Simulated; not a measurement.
For rock-salt ScN, r²SCAN (plane waves, PAW) gives:

| Quantity | Value |
|---|---|
| lattice constant a | 4.498 Å |
| bulk modulus B0 | 213 GPa |
| band gap at the measured cell | 0.33 eV |

Task: What does HSE06 (plane waves, PAW) give for the same quantities?

Result: 
- lattice constant a: 4.489 Å (shrinks by 0.2 %)
- bulk modulus: 217 GPa (grows by 1.9 %)
- band gap at the measured cell: 0.92 eV (rises by 0.59 eV)

For comparison: lattice constant a 4.501 Å (measured, room temperature, no zero-point or thermal correction, our sources range from 4.500 to 4.520; as tabulated in Ekuma et al. (2012), arXiv:1206.4277); band gap 0.9 ± 0.1 eV (measured, temperature not stated, not corrected to a static lattice, indirect Γ-X, our sources range from 0.90 to 1.30; as tabulated in Qteish et al. (2006), arXiv:cond-mat/0611435).

Changes are worked out from the printed values.

Unless a cell is named, each level is at its own relaxed cell (r²SCAN 11.38, HSE06 11.30 Å³/atom).

Density-functional gaps are differences of (generalised) Kohn–Sham levels.

The program's density-functional and Hartree–Fock values are scalar-relativistic unless marked +SOC, with PAW data made under PBE.
